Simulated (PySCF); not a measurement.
# N, N⁺, N²⁺, N³⁺: ionisation energies in dyall-av3z, part 2 of 4

Each state of nitrogen is computed at each level; their differences give the ionisation energy. How far do the methods differ?

PySCF 2.14.0; dyall-av3z, the spin-free X2C one-electron Hamiltonian (Gaussian nucleus). The scripts are equivalent inputs of a driver's runs.

## (3) N, continued

Level: MP2 (valence).

Input file input.py:

```python
from pyscf import gto, scf, dft, mp, cc
import basis_set_exchange as bse
mol = gto.M(atom="N 0 0 0", charge=0, spin=3, symmetry="D2h",
            basis=gto.basis.parse(bse.get_basis("dyall-av3z", elements=["N"], fmt="nwchem")),
            nucmod="G")
mf = scf.UHF(mol).sfx2c1e()
mf.irrep_nelec = {'Ag': (2, 2), 'B1u': (1, 0), 'B2u': (1, 0), 'B3u': (1, 0)}
mf.kernel()
mp.UMP2(mf, frozen=1).kernel()
```

No log was kept for this step.

It used 0.35 s of CPU time after the integrals (shared host).

With 5 electrons correlated, the MP2 correlation energy is -0.10009 hartree (-0.03028 same spin, -0.06981 opposite spin); the SCS form gives -0.09386. Largest pairs of shells: 2s-2p -0.0649, 2p-2p -0.0235, 2s-2s -0.0117.

Radial density 4πr²ρ of N at UHF:

```tsv
r (bohr)	density	spin density
0.00309	0.0248	0.000
0.00520	0.0674	0.000
0.00875	0.180	0.000
0.0147	0.464	0.000
0.0248	1.13	0.001
0.0416	2.53	0.003
0.0700	4.82	0.009
0.118	7.07	0.032
0.198	6.79	0.133
0.333	3.59	0.500
0.561	2.36	1.340
0.943	3.49	2.026
1.59	2.32	1.322
2.67	0.462	0.281
4.49	0.0179	0.013
7.55	4.21e-05	0.000
```

## (4) N⁺

Level: UHF.

Input file input.py:

```python
from pyscf import gto, scf, dft, mp, cc
import basis_set_exchange as bse
mol = gto.M(atom="N 0 0 0", charge=1, spin=2, symmetry="D2h",
            basis=gto.basis.parse(bse.get_basis("dyall-av3z", elements=["N"], fmt="nwchem")),
            nucmod="G")
mf = scf.UHF(mol).sfx2c1e()
mf.irrep_nelec = {'Ag': (2, 2), 'B1u': (1, 0), 'B2u': (1, 0)}
mf.kernel()
```

Output:

```text
damping factor = 0
level_shift factor = 0
DIIS = <class 'pyscf.scf.diis.CDIIS'>
diis_start_cycle = 1
diis_space = 10
diis_damp = 0
SCF conv_tol = 1e-09
SCF conv_tol_grad = None
number electrons alpha = 4  beta = 2
cycle= 1 E= -53.9230860629259  delta_E= -0.00365  |g|= 0.0241  |ddm|= 0.0274
cycle= 2 E= -53.9233334386735  delta_E= -0.000247  |g|= 0.00641  |ddm|= 0.00761
cycle= 3 E= -53.923354232088  delta_E= -2.08e-05  |g|= 0.000264  |ddm|= 0.00294
cycle= 4 E= -53.9233542745116  delta_E= -4.24e-08  |g|= 1.84e-05  |ddm|= 0.000155
cycle= 5 E= -53.9233542747709  delta_E= -2.59e-10  |g|= 4.1e-06  |ddm|= 1.81e-05
converged SCF energy = -53.9233542747709  <S^2> = 2.0069219  2S+1 = 3.004611
```

CPU time 2.4 s on a shared host, the integrals not counted.

Orbital energies by shell (radii are means over both spins):

```tsv
shell	electrons	mean orbital energy (eV)	spread (eV)	rms radius (bohr)
1s α	1	-444.32	0	0.265
1s β	1	-442.31	0	0.265
2s α	1	-44.192	0	1.37
2s β	1	-35.564	0	1.37
2p α	2	-30.375	0	1.38
```

⟨S²⟩ = 2.007, ⟨L²⟩ = 2.01.

Spin-orbit constants on these orbitals (cm⁻¹; bare nucleus, screened nucleus, mean field): 2p 157.3, 112.4, 94.92. To first order in LS coupling the lowest level has J = 0 and lies 0.0118 eV below the centre of the term.

Level: LDA.

input.py, as changed from the run before:

```diff
@@ -5,3 +5,3 @@
             nucmod="G")
-mf = scf.UHF(mol).sfx2c1e()
+mf = dft.UKS(mol, xc="LDA,VWN").sfx2c1e()
 mf.irrep_nelec = {'Ag': (2, 2), 'B1u': (1, 0), 'B2u': (1, 0)}
```

Output:

```text
damping factor = 0
level_shift factor = 0
DIIS = <class 'pyscf.scf.diis.CDIIS'>
diis_start_cycle = 1
diis_space = 10
diis_damp = 0
SCF conv_tol = 1e-09
SCF conv_tol_grad = None
number electrons alpha = 4  beta = 2
XC functionals = LDA,VWN
    P. A. M. Dirac.,  Math. Proc. Cambridge Philos. Soc. 26, 376 (1930)
    F. Bloch.,  Z. Phys. 57, 545 (1929)
    S. H. Vosko, L. Wilk, and M. Nusair.,  Can. J. Phys. 58, 1200 (1980)
cycle= 1 E= -53.6142944483468  delta_E= -0.00739  |g|= 0.026  |ddm|= 0.0565
cycle= 2 E= -53.6143273062657  delta_E= -3.29e-05  |g|= 0.00476  |ddm|= 0.00635
cycle= 3 E= -53.6143319667744  delta_E= -4.66e-06  |g|= 0.00109  |ddm|= 0.00246
cycle= 4 E= -53.6143323934651  delta_E= -4.27e-07  |g|= 2.75e-05  |ddm|= 0.00061
cycle= 5 E= -53.6143323937884  delta_E= -3.23e-10  |g|= 1.2e-06  |ddm|= 1.67e-05
converged SCF energy = -53.6143323937884  <S^2> = 2.001664  2S+1 = 3.0011091
```

It used 0.51 s of CPU time after the integrals (shared host).

Level: PBE.

input.py, as changed from the run before:

```diff
@@ -5,3 +5,3 @@
             nucmod="G")
-mf = dft.UKS(mol, xc="LDA,VWN").sfx2c1e()
+mf = dft.UKS(mol, xc="PBE").sfx2c1e()
 mf.irrep_nelec = {'Ag': (2, 2), 'B1u': (1, 0), 'B2u': (1, 0)}
```

Output:

```text
damping factor = 0
level_shift factor = 0
DIIS = <class 'pyscf.scf.diis.CDIIS'>
diis_start_cycle = 1
diis_space = 10
diis_damp = 0
SCF conv_tol = 1e-09
SCF conv_tol_grad = None
number electrons alpha = 4  beta = 2
XC functionals = PBE
    J. P. Perdew, K. Burke, and M. Ernzerhof.,  Phys. Rev. Lett. 77, 3865 (1996)
    J. P. Perdew, K. Burke, and M. Ernzerhof.,  Phys. Rev. Lett. 78, 1396 (1997)
    J. P. Perdew, K. Burke, and M. Ernzerhof.,  Phys. Rev. Lett. 77, 3865 (1996)
    J. P. Perdew, K. Burke, and M. Ernzerhof.,  Phys. Rev. Lett. 78, 1396 (1997)
cycle= 1 E= -54.0245941129244  delta_E= -0.00531  |g|= 0.00984  |ddm|= 0.0739
cycle= 2 E= -54.0246183777176  delta_E= -2.43e-05  |g|= 0.00104  |ddm|= 0.00358
cycle= 3 E= -54.0246187864384  delta_E= -4.09e-07  |g|= 0.000227  |ddm|= 0.000594
cycle= 4 E= -54.0246188049305  delta_E= -1.85e-08  |g|= 7.59e-05  |ddm|= 0.000169
cycle= 5 E= -54.0246188068883  delta_E= -1.96e-09  |g|= 9.64e-07  |ddm|= 3.99e-05
cycle= 6 E= -54.0246188068887  delta_E= -3.62e-13  |g|= 8.08e-08  |ddm|= 5.63e-07
converged SCF energy = -54.0246188068887  <S^2> = 2.0019999  2S+1 = 3.0013329
```

CPU time 0.85 s on a shared host, the integrals not counted.

Level: PBE0.

input.py, as changed from the run before:

```diff
@@ -5,3 +5,3 @@
             nucmod="G")
-mf = dft.UKS(mol, xc="PBE").sfx2c1e()
+mf = dft.UKS(mol, xc="PBE0").sfx2c1e()
 mf.irrep_nelec = {'Ag': (2, 2), 'B1u': (1, 0), 'B2u': (1, 0)}
```

Output:

```text
damping factor = 0
level_shift factor = 0
DIIS = <class 'pyscf.scf.diis.CDIIS'>
diis_start_cycle = 1
diis_space = 10
diis_damp = 0
SCF conv_tol = 1e-09
SCF conv_tol_grad = None
number electrons alpha = 4  beta = 2
XC functionals = PBE0
    C. Adamo and V. Barone.,  J. Chem. Phys. 110, 6158 (1999)
    M. Ernzerhof and G. E. Scuseria.,  J. Chem. Phys. 110, 5029 (1999)
cycle= 1 E= -54.0362596103749  delta_E= -0.00379  |g|= 0.0118  |ddm|= 0.0542
cycle= 2 E= -54.0363141406571  delta_E= -5.45e-05  |g|= 0.00187  |ddm|= 0.0057
cycle= 3 E= -54.0363157544834  delta_E= -1.61e-06  |g|= 0.000324  |ddm|= 0.00128
cycle= 4 E= -54.0363157884055  delta_E= -3.39e-08  |g|= 3.61e-05  |ddm|= 0.00017
cycle= 5 E= -54.0363157888044  delta_E= -3.99e-10  |g|= 1.23e-06  |ddm|= 1.99e-05
converged SCF energy = -54.0363157888044  <S^2> = 2.002699  2S+1 = 3.0017988
```

CPU time 1 s on a shared host, the integrals not counted.

Level: r2SCAN.

input.py, as changed from the run before:

```diff
@@ -5,3 +5,3 @@
             nucmod="G")
-mf = dft.UKS(mol, xc="PBE0").sfx2c1e()
+mf = dft.UKS(mol, xc="R2SCAN").sfx2c1e()
 mf.irrep_nelec = {'Ag': (2, 2), 'B1u': (1, 0), 'B2u': (1, 0)}
```

Output:

```text
damping factor = 0
level_shift factor = 0
DIIS = <class 'pyscf.scf.diis.CDIIS'>
diis_start_cycle = 1
diis_space = 10
diis_damp = 0
SCF conv_tol = 1e-09
SCF conv_tol_grad = None
number electrons alpha = 4  beta = 2
XC functionals = R2SCAN
    J. W. Furness, A. D. Kaplan, J. Ning, J. P. Perdew, and J. Sun.,  J. Phys. Chem. Lett. 11, 8208-8215 (2020)
    J. W. Furness, A. D. Kaplan, J. Ning, J. P. Perdew, and J. Sun.,  J. Phys. Chem. Lett. 11, 9248-9248 (2020)
    J. W. Furness, A. D. Kaplan, J. Ning, J. P. Perdew, and J. Sun.,  J. Phys. Chem. Lett. 11, 8208-8215 (2020)
    J. W. Furness, A. D. Kaplan, J. Ning, J. P. Perdew, and J. Sun.,  J. Phys. Chem. Lett. 11, 9248-9248 (2020)
cycle= 1 E= -54.0692716978397  delta_E= -0.00431  |g|= 0.0135  |ddm|= 0.0459
cycle= 2 E= -54.0693391853739  delta_E= -6.75e-05  |g|= 0.0021  |ddm|= 0.00657
cycle= 3 E= -54.0693410309407  delta_E= -1.85e-06  |g|= 0.000479  |ddm|= 0.00135
cycle= 4 E= -54.0693410987881  delta_E= -6.78e-08  |g|= 2.53e-05  |ddm|= 0.000248
cycle= 5 E= -54.0693410990377  delta_E= -2.5e-10  |g|= 1.63e-06  |ddm|= 1.55e-05
converged SCF energy = -54.0693410990377  <S^2> = 2.004332  2S+1 = 3.0028866
```

CPU time 1.6 s on a shared host, the integrals not counted.

Level: revPBE.

input.py, as changed from the run before:

```diff
@@ -5,3 +5,3 @@
             nucmod="G")
-mf = dft.UKS(mol, xc="R2SCAN").sfx2c1e()
+mf = dft.UKS(mol, xc="PBE_R,PBE").sfx2c1e()
 mf.irrep_nelec = {'Ag': (2, 2), 'B1u': (1, 0), 'B2u': (1, 0)}
```

Output:

```text
damping factor = 0
level_shift factor = 0
DIIS = <class 'pyscf.scf.diis.CDIIS'>
diis_start_cycle = 1
diis_space = 10
diis_damp = 0
SCF conv_tol = 1e-09
SCF conv_tol_grad = None
number electrons alpha = 4  beta = 2
XC functionals = PBE_R,PBE
    Y. Zhang and W. Yang.,  Phys. Rev. Lett. 80, 890 (1998)
    J. P. Perdew, K. Burke, and M. Ernzerhof.,  Phys. Rev. Lett. 77, 3865 (1996)
    J. P. Perdew, K. Burke, and M. Ernzerhof.,  Phys. Rev. Lett. 78, 1396 (1997)
cycle= 1 E= -54.0828410554847  delta_E= -0.00485  |g|= 0.00951  |ddm|= 0.0827
cycle= 2 E= -54.0828689827417  delta_E= -2.79e-05  |g|= 0.00113  |ddm|= 0.00423
cycle= 3 E= -54.0828694921587  delta_E= -5.09e-07  |g|= 0.000191  |ddm|= 0.000623
cycle= 4 E= -54.0828695050146  delta_E= -1.29e-08  |g|= 5.36e-05  |ddm|= 0.000137
cycle= 5 E= -54.0828695060104  delta_E= -9.96e-10  |g|= 7.78e-07  |ddm|= 2.84e-05
converged SCF energy = -54.0828695060104  <S^2> = 2.0021876  2S+1 = 3.001458
```

CPU time 0.89 s on a shared host, the integrals not counted.

Level: TPSSh.

input.py, as changed from the run before:

```diff
@@ -5,3 +5,3 @@
             nucmod="G")
-mf = dft.UKS(mol, xc="PBE_R,PBE").sfx2c1e()
+mf = dft.UKS(mol, xc="TPSSH").sfx2c1e()
 mf.irrep_nelec = {'Ag': (2, 2), 'B1u': (1, 0), 'B2u': (1, 0)}
```

Output:

```text
damping factor = 0
level_shift factor = 0
DIIS = <class 'pyscf.scf.diis.CDIIS'>
diis_start_cycle = 1
diis_space = 10
diis_damp = 0
SCF conv_tol = 1e-09
SCF conv_tol_grad = None
number electrons alpha = 4  beta = 2
XC functionals = TPSSH
    V. N. Staroverov, G. E. Scuseria, J. Tao, and J. P. Perdew.,  J. Chem. Phys. 119, 12129 (2003)
cycle= 1 E= -54.1035199067216  delta_E= -0.0032  |g|= 0.0115  |ddm|= 0.0516
cycle= 2 E= -54.1035650809816  delta_E= -4.52e-05  |g|= 0.00197  |ddm|= 0.0051
cycle= 3 E= -54.1035664123533  delta_E= -1.33e-06  |g|= 0.000587  |ddm|= 0.00122
cycle= 4 E= -54.1035665215073  delta_E= -1.09e-07  |g|= 1.45e-05  |ddm|= 0.000293
cycle= 5 E= -54.1035665215757  delta_E= -6.84e-11  |g|= 4.42e-07  |ddm|= 6.85e-06
converged SCF energy = -54.1035665215757  <S^2> = 2.0029978  2S+1 = 3.0019979
```

It used 1.9 s of CPU time after the integrals (shared host).

Level: BP86.

input.py, as changed from the run before:

```diff
@@ -5,3 +5,3 @@
             nucmod="G")
-mf = dft.UKS(mol, xc="TPSSH").sfx2c1e()
+mf = dft.UKS(mol, xc="B88,P86").sfx2c1e()
 mf.irrep_nelec = {'Ag': (2, 2), 'B1u': (1, 0), 'B2u': (1, 0)}
```

Output:

```text
damping factor = 0
level_shift factor = 0
DIIS = <class 'pyscf.scf.diis.CDIIS'>
diis_start_cycle = 1
diis_space = 10
diis_damp = 0
SCF conv_tol = 1e-09
SCF conv_tol_grad = None
number electrons alpha = 4  beta = 2
XC functionals = B88,P86
    A. D. Becke.,  Phys. Rev. A 38, 3098 (1988)
    J. P. Perdew.,  Phys. Rev. B 33, 8822 (1986)
cycle= 1 E= -54.0843766178009  delta_E= -0.0048  |g|= 0.0089  |ddm|= 0.0552
cycle= 2 E= -54.0843996188014  delta_E= -2.3e-05  |g|= 0.0014  |ddm|= 0.00434
cycle= 3 E= -54.084400243736  delta_E= -6.25e-07  |g|= 0.000587  |ddm|= 0.00105
cycle= 4 E= -54.0844003601367  delta_E= -1.16e-07  |g|= 1.83e-05  |ddm|= 0.000304
cycle= 5 E= -54.084400360238  delta_E= -1.01e-10  |g|= 9.86e-07  |ddm|= 6.81e-06
converged SCF energy = -54.084400360238  <S^2> = 2.0019616  2S+1 = 3.0013075
```

It used 0.7 s of CPU time after the integrals (shared host).

Level: PBEsol.

input.py, as changed from the run before:

```diff
@@ -5,3 +5,3 @@
             nucmod="G")
-mf = dft.UKS(mol, xc="B88,P86").sfx2c1e()
+mf = dft.UKS(mol, xc="PBEsol").sfx2c1e()
 mf.irrep_nelec = {'Ag': (2, 2), 'B1u': (1, 0), 'B2u': (1, 0)}
```

Output:

```text
damping factor = 0
level_shift factor = 0
DIIS = <class 'pyscf.scf.diis.CDIIS'>
diis_start_cycle = 1
diis_space = 10
diis_damp = 0
SCF conv_tol = 1e-09
SCF conv_tol_grad = None
number electrons alpha = 4  beta = 2
XC functionals = PBEsol
    J. P. Perdew, A. Ruzsinszky, G. I. Csonka, O. A. Vydrov, G. E. Scuseria, L. A. Constantin, X. Zhou, and K. Burke.,  Phys. Rev. Lett. 100, 136406 (2008)
    J. P. Perdew, A. Ruzsinszky, G. I. Csonka, O. A. Vydrov, G. E. Scuseria, L. A. Constantin, X. Zhou, and K. Burke.,  Phys. Rev. Lett. 100, 136406 (2008)
cycle= 1 E= -53.8147522180901  delta_E= -0.00528  |g|= 0.0156  |ddm|= 0.0614
cycle= 2 E= -53.8147787205553  delta_E= -2.65e-05  |g|= 0.00289  |ddm|= 0.00555
cycle= 3 E= -53.8147806961926  delta_E= -1.98e-06  |g|= 0.000714  |ddm|= 0.00156
cycle= 4 E= -53.8147808754021  delta_E= -1.79e-07  |g|= 7.26e-05  |ddm|= 0.00043
cycle= 5 E= -53.8147808775085  delta_E= -2.11e-09  |g|= 1.39e-06  |ddm|= 4.03e-05
cycle= 6 E= -53.8147808775093  delta_E= -7.89e-13  |g|= 3.98e-08  |ddm|= 8.52e-07
converged SCF energy = -53.8147808775093  <S^2> = 2.0018613  2S+1 = 3.0012406
```

CPU time 0.84 s on a shared host, the integrals not counted.

(Continued in part 3 of 4.)
